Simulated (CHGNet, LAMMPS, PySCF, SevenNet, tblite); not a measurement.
**Cubic BN, cohesive energy**

Reference value: 6.76 eV/atom (measured, static lattice: zero-point vibration energy added; as tabulated in Mejia-Rodriguez and Trickey (2018), arXiv:1807.09216).

### Question
What do Tersoff BNC.tersoff, GFN1-xTB, CHGNet 0.3.0, CHGNet-r²SCAN, SevenNet-0, Hartree–Fock, MP2 give, and how far is each from the reference?

### Answer

| level (code) | value (eV/atom) | cell (Å³/atom) | error (eV/atom) |
|---|---|---|---|
| Tersoff BNC.tersoff (LAMMPS) | 7.78 | 5.33 | +1.02 |
| GFN1-xTB (tblite) | 8.31 | 5.89 | +1.55 |
| CHGNet 0.3.0 (CHGNet) | 6.64 | 5.94 | -0.12 |
| CHGNet-r²SCAN (CHGNet) | 6.64 | 5.89 | -0.12 |
| SevenNet-0 (SevenNet) | 7.02 | 5.93 | +0.26 |
| Hartree–Fock (PySCF) | 4.70 ± 0.09 | 5.85 | -2.06 |
| MP2 (PySCF) | 7.13 ± 0.1 | 5.86 | +0.37 |

Leaving aside Tersoff BNC.tersoff, GFN1-xTB, CHGNet 0.3.0, CHGNet-r²SCAN, SevenNet-0, which can be fitted to such values or carry a doubt: Closest of these to the reference: MP2 (+0.37 eV/atom). Hartree–Fock (-2.06 eV/atom) misses by most. Every level misses the reference by more than 0.1 eV/atom. The two CHGNet models lie nearest in number (-0.12 eV/atom), but their free atoms lie outside their training data.

A ± on a computed value is a rough bar: the spread of its extrapolation, a floor set from checks against published values, or a statistical error. Tersoff BNC.tersoff: the potential file covers more elements than this solid holds. GFN1-xTB: the free atoms are run in the same model without spin. GFN1-xTB: the method was fitted mainly to molecules. GFN1-xTB: the run uses a supercell at the zone centre in place of a k mesh. CHGNet 0.3.0, CHGNet-r²SCAN, SevenNet-0: free atoms can lie outside what these potentials were trained on. CHGNet 0.3.0: the energies of CHGNet 0.3.0 hold corrections fitted to measured formation enthalpies. Each level is taken at its own relaxed cell.

Empirical potentials (Tersoff BNC.tersoff) are fitted to chosen data, which need not cover the solid at hand: agreement can be built in, and what lay outside the fit can be far off. Machine-learned potentials (CHGNet 0.3.0, CHGNet-r²SCAN, SevenNet-0) are trained on DFT data, which may include these solids.

Differences are worked out from the printed values.
